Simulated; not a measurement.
# AlNH4 (triplet): correlated methods under varied settings at a displaced geometry (v1)

Aim: run AlNH4 (triplet) at one geometry under a spread of methods and options, and see what each costs and gives.

Program: an electronic-structure code, Gaussian basis. Level of theory: the settings change from run to run. These are calculated values, not measurements.

25 further runs of the same task are left out: 7 for a known fault of the program, 6 that didn't finish, 12 set aside as unsound or not needed. Runs told in other sessions of the task aren't counted.

**1. The geometry**

The geometry is a PBE0/def2-TZVP stationary point (not a proven minimum) with its atoms shifted at random (size 0.040 Å).

6 atoms, charge 0, spin multiplicity 3.

Atoms are counted from 1 here; the program's logs count them from 0.

Bond lengths: Al1–N2 1.915 Å, Al1–H3 1.731 Å, Al1–H4 1.748 Å, N2–H5 1.133 Å, N2–H6 1.006 Å. Angles: N2–Al1–H3 76.8°, N2–Al1–H4 78.9°, H3–Al1–H4 155.7°, Al1–N2–H5 125.4°, Al1–N2–H6 128.0°, H5–N2–H6 106.6°.

**2. CCSD on UHF/6-31G***

The input, in.yaml:

```yaml
crystal:
  periodic: [false, false, false]
  atoms:
    - {symbol: Al, position_ang: [0.003413, 0.004942, 0.726314]}
    - {symbol: N, position_ang: [0.002580, -0.011200, -1.188211]}
    - {symbol: H, position_ang: [0.050544, -1.683068, 0.345617]}
    - {symbol: H, position_ang: [-0.052233, 1.716474, 0.375420]}
    - {symbol: H, position_ang: [-0.920952, 0.001475, -1.844559]}
    - {symbol: H, position_ang: [0.795428, -0.011544, -1.807376]}
basis:
  gaussian: {orbitals: "6-31G*"}
magnetization: {spin_polarized: true, initial_magnetization: 2}
hamiltonian: {pseudopotentials: {relativity: none}}
correlation: {method: ccsd, electrons: outside_noble_gas}
```

Run with:

```bash
$ dft run in.yaml --threads 1 --pin off --events-out ev --progress --plain --max-ram 2393MiB
```

The log of the run, cut to the lines that bear on the results:

```text
Functional definition: HF
  name "HF"
  cite "Fock, Z. Phys. 61, 126 (1930) doi:10.1007/BF01340294"
  parent pbe
[...]
429 factors; integrals over basis functions are off by at most 9.8e-4 eV
[...]
mean field -8123.31422221 eV, -298.5262914860 hartree, gradient 1.8e-6 eV, S^2 2.035624; 7 other end points of the search recorded, 0 dependent functions left out
determinant -8123.31422221 eV, -298.5262914860 hartree, with singles and doubles -8129.58778323 eV, -298.7568406012 hartree
determinant -8122.62111200 eV, -298.5008201555 hartree, with singles and doubles -8129.05445410 eV, -298.7372411171 hartree
determinant -8120.37765442 eV, -298.4183746101 hartree, with singles and doubles -8127.06144558 eV, -298.6639994051 hartree
determinant -8123.31422221 eV, -298.5262914860 hartree, with singles and doubles -8129.59093982 eV, -298.7569566037 hartree
determinant -8122.62111200 eV, -298.5008201555 hartree, with singles and doubles -8129.05689650 eV, -298.7373308738 hartree
6 core orbitals not correlated: weight in the atoms' cores, before any rotation towards them, 1.000 or more for the frozen orbitals, at most 0.000 for the correlated occupied ones
reference -8123.31422221 eV, -298.5262914860 hartree; 7, 5 occupied and 29, 31 virtual orbitals, 429 factors
second order -5.20089016 eV of doubles, -0.00000000 eV of singles
cycle   1  -6.27671727 eV  change    3.4e-7 eV  update   4.4e-6
Total energy: -8129.59093948 eV, -298.7569565912 hartree
```

Run time: 3.7 s. Hardware: 1 thread of Arm Neoverse V1, shared host.

From the report: ⟨S²⟩ of the determinant 2.036 (pure triplet: 2.00); correlation -6.2767 eV; T1 0.044; largest double amplitude 0.06.

**3. BCCD on ROHF/cc-pVDZ**

in.yaml, as its differences from that of step 2:

```diff
@@ -10,5 +10,6 @@
 basis:
-  gaussian: {orbitals: "6-31G*"}
-magnetization: {spin_polarized: true, initial_magnetization: 2}
-hamiltonian: {pseudopotentials: {relativity: none}}
-correlation: {method: ccsd, electrons: outside_noble_gas}
+  gaussian: {orbitals: cc-pVDZ, point_charges: [{charge: 0.50, position_ang: [4.967, -0.988, 0.053]}]}
+magnetization: {spin_polarized: false, initial_magnetization: 2}
+correlation: {method: bccd, electrons: valence}
+accuracy: high
+scf: {lower_state_search: off}
```

Same command.

The log of the run, cut to the lines that bear on the results:

```text
Functional definition: HF
  name "HF"
  cite "Fock, Z. Phys. 61, 126 (1930) doi:10.1007/BF01340294"
  parent pbe
[...]
1196 factors; integrals over basis functions are off by at most 3.8e-9 eV
[...]
mean field -8123.68830061 eV, -298.5400386139 hartree, gradient 9.4e-8 eV, S^2 2.000000; 0 other end points of the search recorded, 0 dependent functions left out
6 core orbitals not correlated: weight in the atoms' cores, before any rotation towards them, 1.000 or more for the frozen orbitals, at most 0.000 for the correlated occupied ones
reference -8123.68830061 eV, -298.5400386139 hartree; 7, 5 occupied and 39, 41 virtual orbitals, 1196 factors
second order -5.97313390 eV of doubles, -0.13466113 eV of singles
cycle   1  -6.85036220 eV  change   -7.4e-1 eV  update   9.0e-2
[...]
cycle  38  -7.26738175 eV  change  -3.4e-10 eV  update  8.3e-10
Total energy: -8130.95568237 eV, -298.8071099673 hartree
Checks for a lower state left out: stability, starts, cluster_reference, orbital_swaps, neighbouring_geometries, increment
```

It took 10 s on 1 thread of Arm Neoverse V1, shared host; peak memory 0.3 GiB.

From the report: correlation -7.2674 eV; largest double amplitude 0.06.

**4. HF (UHF)/cc-pVDZ**

in.yaml, as its differences from that of step 3:

```diff
@@ -10,6 +10,5 @@
 basis:
-  gaussian: {orbitals: cc-pVDZ, point_charges: [{charge: 0.50, position_ang: [4.967, -0.988, 0.053]}]}
-magnetization: {spin_polarized: false, initial_magnetization: 2}
-correlation: {method: bccd, electrons: valence}
-accuracy: high
-scf: {lower_state_search: off}
+  gaussian: {orbitals: cc-pVDZ}
+magnetization: {spin_polarized: true, initial_magnetization: 2}
+hamiltonian: {xc: hf, pseudopotentials: {relativity: scalar}}
+output: {forces: true, orbitals: {seedname: orbitals}}
```

Same command.

The log of the run, cut to the lines that bear on the results:

```text
Functional definition: HF
  name "HF"
  cite "Fock, Z. Phys. 61, 126 (1930) doi:10.1007/BF01340294"
  parent pbe
[...]
489 factors; integrals over basis functions are off by at most 1.4e-3 eV
[...]
mean field -8135.46606727 eV, -298.9728635552 hartree, gradient 1.6e-5 eV, S^2 2.036659; 2 other end points of the search recorded, 0 dependent functions left out
[...]
reference -8135.46606727 eV, -298.9728635552 hartree; 13, 11 occupied and 39, 41 virtual orbitals, 489 factors
Total energy: -8135.46606727 eV, -298.9728635552 hartree
Relativity: scalar
Atom 0 at     0.003413     0.004942     0.726314 Å, force    -0.011310     0.111124     1.516384 eV/Å
Atom 1 at     0.002580    -0.011200    -1.188211 Å, force    -3.496181     0.209925    -4.049529 eV/Å
Atom 2 at     0.050544    -1.683068     0.345617 Å, force    -0.006795    -0.008713     0.288675 eV/Å
Atom 3 at    -0.052233     1.716474     0.375420 Å, force     0.002409    -0.197977     0.227274 eV/Å
Atom 4 at    -0.920952     0.001475    -1.844559 Å, force     3.151474    -0.078831     2.284984 eV/Å
Atom 5 at     0.795428    -0.011544    -1.807376 Å, force     0.360404    -0.035528    -0.267788 eV/Å
Dipole moment:    -0.025368    -0.007890    -1.021655 e Å
```

It took 1.5 s on 1 thread of Arm Neoverse V1, shared host.

From the report: ⟨S²⟩ of the determinant 2.037 (pure triplet: 2.00).

**5. CCSD on ROHF/cc-pVDZ**

in.yaml, as its differences from that of step 4:

```diff
@@ -11,4 +11,5 @@
   gaussian: {orbitals: cc-pVDZ}
-magnetization: {spin_polarized: true, initial_magnetization: 2}
-hamiltonian: {xc: hf, pseudopotentials: {relativity: scalar}}
-output: {forces: true, orbitals: {seedname: orbitals}}
+magnetization: {spin_polarized: false, initial_magnetization: 2}
+correlation: {method: ccsd, electrons: valence}
+accuracy: high
+output: {forces: true}
```

Launched as before.

The log of the run, cut to the lines that bear on the results:

```text
Functional definition: HF
  name "HF"
  cite "Fock, Z. Phys. 61, 126 (1930) doi:10.1007/BF01340294"
  parent pbe
[...]
1196 factors; integrals over basis functions are off by at most 3.8e-9 eV
[...]
mean field -8123.71981689 eV, -298.5411968157 hartree, gradient 1.5e-8 eV, S^2 2.000000; 10 other end points of the search recorded, 0 dependent functions left out
[...]
determinant -8123.71981689 eV, -298.5411968157 hartree, with singles and doubles -8130.98552127 eV, -298.8082065269 hartree
determinant -8123.00185191 eV, -298.5148120891 hartree, with singles and doubles -8130.40577165 eV, -298.7869011210 hartree
determinant -8120.70147576 eV, -298.4302748248 hartree, with singles and doubles -8128.44066767 eV, -298.7146848818 hartree
6 core orbitals not correlated: weight in the atoms' cores, before any rotation towards them, 1.000 or more for the frozen orbitals, at most 0.000 for the correlated occupied ones
reference -8123.71981689 eV, -298.5411968157 hartree; 7, 5 occupied and 39, 41 virtual orbitals, 1196 factors
second order -5.96871073 eV of doubles, -0.13705324 eV of singles
cycle   1  -7.26523930 eV  change    4.7e-4 eV  update   2.9e-3
[...]
cycle  26  -7.26917224 eV  change   2.8e-10 eV  update   1.0e-9
[...]
Total energy: -8130.98898913 eV, -298.8083339683 hartree
Atom 0 at     0.003413     0.004942     0.726314 Å, force    -0.028348     0.138163     1.116930 eV/Å
Atom 1 at     0.002580    -0.011200    -1.188211 Å, force    -3.458044     0.155277    -2.319710 eV/Å
Atom 2 at     0.050544    -1.683068     0.345617 Å, force     0.004184    -0.157287     0.065480 eV/Å
Atom 3 at    -0.052233     1.716474     0.375420 Å, force     0.002900    -0.036086     0.057419 eV/Å
Atom 4 at    -0.920952     0.001475    -1.844559 Å, force     2.592827    -0.066947     1.835900 eV/Å
Atom 5 at     0.795428    -0.011544    -1.807376 Å, force     0.886481    -0.033120    -0.756018 eV/Å
Dipole moment:    -0.018309    -0.008299    -0.858852 e Å
```

Run time: 26 s. Hardware: 1 thread of Arm Neoverse V1, shared host; peak memory 0.3 GiB.

From the report: correlation -7.2692 eV; T1 0.049; largest double amplitude 0.06.

**6. CCSD on UHF/def2-mTZVP**

in.yaml, as its differences from that of step 5:

```diff
@@ -10,6 +10,5 @@
 basis:
-  gaussian: {orbitals: cc-pVDZ}
-magnetization: {spin_polarized: false, initial_magnetization: 2}
+  gaussian: {orbitals: def2-mTZVP}
+magnetization: {spin_polarized: true, initial_magnetization: 2}
 correlation: {method: ccsd, electrons: valence}
 accuracy: high
-output: {forces: true}
```

The command is unchanged.

The log of the run, cut to the lines that bear on the results:

```text
Functional definition: HF
  name "HF"
  cite "Fock, Z. Phys. 61, 126 (1930) doi:10.1007/BF01340294"
  parent pbe
[...]
1069 factors; integrals over basis functions are off by at most 3.8e-9 eV
[...]
mean field -8124.35978370 eV, -298.5647151623 hartree, gradient 8.7e-8 eV, S^2 2.037963; 7 other end points of the search recorded, 0 dependent functions left out
determinant -8124.35978370 eV, -298.5647151623 hartree, with singles and doubles -8130.85413547 eV, -298.8033781878 hartree
determinant -8123.61641022 eV, -298.5373966906 hartree, with singles and doubles -8130.21912352 eV, -298.7800419287 hartree
determinant -8121.46061165 eV, -298.4581725544 hartree, with singles and doubles -8128.43914503 eV, -298.7146289260 hartree
6 core orbitals not correlated: weight in the atoms' cores, before any rotation towards them, 1.000 or more for the frozen orbitals, at most 0.000 for the correlated occupied ones
reference -8124.35978370 eV, -298.5647151623 hartree; 7, 5 occupied and 40, 42 virtual orbitals, 1069 factors
second order -5.41327254 eV of doubles, -0.00000000 eV of singles
cycle   1  -6.49340964 eV  change    9.4e-4 eV  update   3.4e-3
[...]
cycle  30  -6.49863442 eV  change  -9.4e-10 eV  update  9.0e-10
Total energy: -8130.85841812 eV, -298.8035355721 hartree
```

Run time: 11 s. Hardware: 1 thread of Arm Neoverse V1, shared host.

From the report: ⟨S²⟩ of the determinant 2.038 (pure triplet: 2.00); correlation -6.4986 eV; T1 0.048; largest double amplitude 0.07.

**7. HF (ROHF)/STO-3G**

in.yaml, as its differences from that of step 6:

```diff
@@ -10,5 +10,5 @@
 basis:
-  gaussian: {orbitals: def2-mTZVP}
-magnetization: {spin_polarized: true, initial_magnetization: 2}
-correlation: {method: ccsd, electrons: valence}
-accuracy: high
+  gaussian: {orbitals: STO-3G, fitting: {mean_field: def2-universal-jkfit}}
+magnetization: {spin_polarized: false, initial_magnetization: 2}
+hamiltonian: {xc: hf}
+output: {orbitals: {seedname: orbitals}}
```

The command is unchanged.

The log of the run:

```text
Functional definition: HF
  name "HF"
  cite "Fock, Z. Phys. 61, 126 (1930) doi:10.1007/BF01340294"
  parent pbe
  exchange = exact_x
  correlation = 0
277 factors; integrals over basis functions are off by at most 7.0e-3 eV
mean field evaluation 1: about -8021.9177 eV, gradient 1.0e1 eV
mean field evaluation 2: about -8022.6017 eV, gradient 4.5e0 eV
mean field evaluation 4: about -8022.7372 eV, gradient 1.0e0 eV
mean field evaluation 8: about -8022.7523 eV, gradient 2.3e-5 eV
mean field -8022.75225290 eV, -294.8307072772 hartree, gradient 2.3e-5 eV, S^2 2.000000; 0 other end points of the search recorded, 0 dependent functions left out
reference -8022.75225290 eV, -294.8307072772 hartree; 13, 11 occupied and 5, 7 virtual orbitals, 277 factors
Total energy: -8022.75225290 eV, -294.8307072772 hartree
```

Wall time 0.09 s (1 thread of Arm Neoverse V1, shared host).

**8. MP2 on UHF/def2-SVP**

in.yaml, as its differences from that of step 7:

```diff
@@ -10,5 +10,5 @@
 basis:
-  gaussian: {orbitals: STO-3G, fitting: {mean_field: def2-universal-jkfit}}
-magnetization: {spin_polarized: false, initial_magnetization: 2}
-hamiltonian: {xc: hf}
-output: {orbitals: {seedname: orbitals}}
+  gaussian: {orbitals: def2-SVP}
+magnetization: {spin_polarized: true, initial_magnetization: 2}
+correlation: {method: mp2, electrons: outside_noble_gas}
+output: {forces: true}
```

The command is unchanged.

The log of the run, cut to the lines that bear on the results:

```text
Functional definition: HF
  name "HF"
  cite "Fock, Z. Phys. 61, 126 (1930) doi:10.1007/BF01340294"
  parent pbe
[...]
509 factors; integrals over basis functions are off by at most 1.5e-3 eV
[...]
mean field -8120.60584968 eV, -298.4267606315 hartree, gradient 7.3e-6 eV, S^2 2.034374; 5 other end points of the search recorded, 0 dependent functions left out
6 core orbitals not correlated: weight in the atoms' cores, before any rotation towards them, 1.000 or more for the frozen orbitals, at most 0.000 for the correlated occupied ones
reference -8120.60584968 eV, -298.4267606315 hartree; 7, 5 occupied and 39, 41 virtual orbitals, 509 factors
second order -5.84282775 eV of doubles, -0.00000000 eV of singles
[...]
Total energy: -8126.44867743 eV, -298.6414805908 hartree
Atom 0 at     0.003413     0.004942     0.726314 Å, force    -0.015922     0.159789     0.571840 eV/Å
Atom 1 at     0.002580    -0.011200    -1.188211 Å, force    -3.534591     0.158675    -2.172582 eV/Å
Atom 2 at     0.050544    -1.683068     0.345617 Å, force    -0.008125     0.056268     0.081516 eV/Å
Atom 3 at    -0.052233     1.716474     0.375420 Å, force     0.006998    -0.261943     0.090645 eV/Å
Atom 4 at    -0.920952     0.001475    -1.844559 Å, force     2.799967    -0.077422     2.020082 eV/Å
Atom 5 at     0.795428    -0.011544    -1.807376 Å, force     0.751672    -0.035369    -0.591501 eV/Å
Dipole moment:    -0.023675    -0.011995    -0.897978 e Å
```

Run time: 1.3 s. Hardware: 1 thread of Arm Neoverse V1, shared host.

From the report: ⟨S²⟩ of the determinant 2.034 (pure triplet: 2.00).

**9. BCCD(T) on UHF/cc-pVDZ**

in.yaml, as its differences from that of step 8:

```diff
@@ -10,5 +10,6 @@
 basis:
-  gaussian: {orbitals: def2-SVP}
+  gaussian: {orbitals: cc-pVDZ}
 magnetization: {spin_polarized: true, initial_magnetization: 2}
-correlation: {method: mp2, electrons: outside_noble_gas}
+correlation: {method: bccd_t, electrons: outside_noble_gas, diis_vectors: 12}
+scf: {omitted_lower_state_checks: [cluster_reference]}
 output: {forces: true}
```

Launched as before.

The log of the run, cut to the lines that bear on the results:

```text
Functional definition: HF
  name "HF"
  cite "Fock, Z. Phys. 61, 126 (1930) doi:10.1007/BF01340294"
  parent pbe
[...]
489 factors; integrals over basis functions are off by at most 1.4e-3 eV
[...]
mean field -8123.98187897 eV, -298.5508274193 hartree, gradient 2.5e-6 eV, S^2 2.036399; 5 other end points of the search recorded, 0 dependent functions left out
6 core orbitals not correlated: weight in the atoms' cores, before any rotation towards them, 1.000 or more for the frozen orbitals, at most 0.000 for the correlated occupied ones
reference -8123.98187897 eV, -298.5508274193 hartree; 7, 5 occupied and 39, 41 virtual orbitals, 489 factors
second order -5.89054578 eV of doubles, -0.00000000 eV of singles
cycle   1  -6.60134047 eV  change   -7.1e-1 eV  update   8.6e-2
[...]
cycle  23  -7.00259039 eV  change    1.3e-7 eV  update   1.2e-7
perturbative correction -0.21079810 eV, -0.0077466874 hartree
[...]
Total energy: -8131.19526746 eV, -298.8159145570 hartree
Atom 0 at     0.003413     0.004942     0.726314 Å, force    -0.031585     0.136628     1.054488 eV/Å
Atom 1 at     0.002580    -0.011200    -1.188211 Å, force    -3.440689     0.147184    -2.106551 eV/Å
Atom 2 at     0.050544    -1.683068     0.345617 Å, force     0.008059    -0.227944     0.029356 eV/Å
Atom 3 at    -0.052233     1.716474     0.375420 Å, force     0.001562     0.038779     0.024660 eV/Å
Atom 4 at    -0.920952     0.001475    -1.844559 Å, force     2.533526    -0.063211     1.792178 eV/Å
Atom 5 at     0.795428    -0.011544    -1.807376 Å, force     0.929127    -0.031435    -0.794131 eV/Å
Dipole moment:    -0.016666    -0.007769    -0.826141 e Å
Checks for a lower state left out: cluster_reference
```

Wall time 11 s (1 thread of Arm Neoverse V1, shared host); peak memory 0.25 GiB.

From the report: ⟨S²⟩ of the determinant 2.036 (pure triplet: 2.00); correlation -7.2134 eV; largest double amplitude 0.07.

**10. HF (UHF)/cc-pVDZ**

in.yaml, as its differences from that of step 9:

```diff
@@ -12,4 +12,4 @@
 magnetization: {spin_polarized: true, initial_magnetization: 2}
-correlation: {method: bccd_t, electrons: outside_noble_gas, diis_vectors: 12}
-scf: {omitted_lower_state_checks: [cluster_reference]}
-output: {forces: true}
+hamiltonian: {xc: hf}
+accuracy: high
+output: {orbitals: {seedname: orbitals}}
```

Same command.

The log of the run:

```text
Functional definition: HF
  name "HF"
  cite "Fock, Z. Phys. 61, 126 (1930) doi:10.1007/BF01340294"
  parent pbe
  exchange = exact_x
  correlation = 0
1196 factors; integrals over basis functions are off by at most 3.8e-9 eV
mean field evaluation 1: about -8121.9182 eV, gradient 1.6e1 eV
mean field evaluation 2: about -8121.9612 eV, gradient 1.6e1 eV
mean field evaluation 4: about -8123.7519 eV, gradient 2.5e0 eV
mean field evaluation 8: about -8123.9762 eV, gradient 3.4e-1 eV
mean field evaluation 16: about -8123.9820 eV, gradient 1.4e-8 eV
mean field evaluation 32: about -8122.8386 eV, gradient 3.9e0 eV
mean field evaluation 64: about -8123.2296 eV, gradient 5.6e-1 eV
mean field evaluation 96: about -8120.1330 eV, gradient 1.8e1 eV
mean field -8123.98200005 eV, -298.5508318691 hartree, gradient 1.7e-8 eV, S^2 2.036400; 2 other end points of the search recorded, 0 dependent functions left out
reference -8123.98200005 eV, -298.5508318691 hartree; 13, 11 occupied and 39, 41 virtual orbitals, 1196 factors
Total energy: -8123.98200005 eV, -298.5508318691 hartree
```

Run time: 1.8 s. Hardware: 1 thread of Arm Neoverse V1, shared host.

From the report: ⟨S²⟩ of the determinant 2.036 (pure triplet: 2.00).

**11. The runs in one table**

Where basis and cores are those of an earlier UCCSDT(Q)/cc-pVDZ run (-8131.2425 eV), and the records show the same count of frozen orbitals and kind of state, the miss against it is given; a blank cell means that this couldn't be shown.

| level | correlated | functions | energy (eV) | from UCCSDT(Q) (meV) | time |
| --- | --- | --- | --- | --- | --- |
| CCSD on UHF/6-31G* | outside noble gas | 42 | -8129.5909 |  | 3.7 s |
| BCCD on ROHF/cc-pVDZ (beside a point charge) | valence | 52 | -8130.9557 |  | 10 s |
| HF (UHF)/cc-pVDZ (relativity set) |  | 52 | -8135.4661 |  | 1.5 s |
| CCSD on ROHF/cc-pVDZ | valence | 52 | -8130.9890 | 253.5 | 26 s |
| CCSD on UHF/def2-mTZVP | valence | 53 | -8130.8584 |  | 11 s |
| HF (ROHF)/STO-3G |  | 18 | -8022.7523 |  | 0.09 s |
| MP2 on UHF/def2-SVP | outside noble gas | 52 | -8126.4487 |  | 1.3 s |
| BCCD(T) on UHF/cc-pVDZ | outside noble gas | 52 | -8131.1953 | 47.3 | 11 s |
| HF (UHF)/cc-pVDZ |  | 52 | -8123.9820 | 7260.5 | 1.8 s |

**12. Summary of results**

```
quantity                       value
    runs                           9
quickest    HF (ROHF)/STO-3G, 0.09 s
 slowest  CCSD on ROHF/cc-pVDZ, 26 s
```

What this shows: Total energies in different bases, with other cores or another treatment of relativity can't be set against each other. CCSD on ROHF/cc-pVDZ took 284 times as long as HF (ROHF)/STO-3G; the jobs differ in more than the method. Among the correlated runs with a miss given, it spans +47 to +254 meV. Hartree-Fock, CASSCF and CASCI lack dynamic correlation by design.
